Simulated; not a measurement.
**Polymorphs of Li3Pb**

These are results of an electronic-structure code, DFT PBE, scalar-relativistic, plane waves, PAW, not measurements.

These are static lattice energies at zero pressure. Larger cells and other orderings weren't all tried, so the list isn't exhaustive. For metals, differences of a few meV/atom aren't resolved. Spin–orbit coupling is left out. No run is spin-polarised.

```csv
#,started from,space group,atoms,V (Å³/atom),ΔE (meV/atom),gap on mesh (eV)
1,database cell,Fm-3m (No. 225),4,18.8,0,0.00
2,Ni3Sn (D0_19) type,P6_3/mmc (No. 194),8,19.5,50,0.00
3,sites of a reported Cu3Pd cell,P4/mmm (No. 123),4,19.7,73,0.00
4,Cu3Au (L1_2) type,Pm-3m (No. 221),4,19.8,86,0.00
5,Li3N type,P6/mmm (No. 191),4,29.3,283,0.00
```

The lowest structure: Space group Fm-3m (No. 225), cubic, a = 6.698 Å. Li on Wyckoff site b (1 atom of the primitive cell) is coordinated by 8 Li at 2.90 Å and 6 Pb at 3.35 Å; Li on Wyckoff site c (2 atoms of the primitive cell) is coordinated by 4 Li at 2.90 Å, 4 Pb at 2.90 Å and 6 Li at 3.35 Å; Pb has 8 Li at 2.90 Å and 6 Li at 3.35 Å. Its energy against the elements is -0.33 eV/atom. The zero of energy is the lowest elemental structures computed at the same level; no fitted shifts are applied.

```xyz
4
Lattice="0.0000 3.3491 3.3491 3.3491 0.0000 3.3491 3.3491 3.3491 0.0000" Properties=species:S:1:pos:R:3 pbc="T T T"
Li    3.3491    3.3491    3.3491
Li    1.6746    1.6746    1.6746
Li    5.0237    5.0237    5.0237
Pb    0.0000    0.0000    0.0000
```

The second: Space group P6_3/mmc (No. 194), hexagonal, a = 6.072 Å, c = 4.895 Å. Li has 8 Li at 2.95–3.12 Å and 4 Pb at 2.98–3.04 Å; around Pb lie 12 Li at 2.98–3.04 Å.

Run times: 13 of the runs behind this needed 3.3 s to 4.6 min of wall time each (median 19 s), on 1 to 2 threads of Arm Neoverse V1 (where recorded). Launch command of the longest: `dft run input.yaml --threads 1 --pin off --max-ram 2560MiB --backend cpu --events-out ev --progress --plain --runs-dir out`. Some hosts were shared, so the times are rough. The program was a development build.
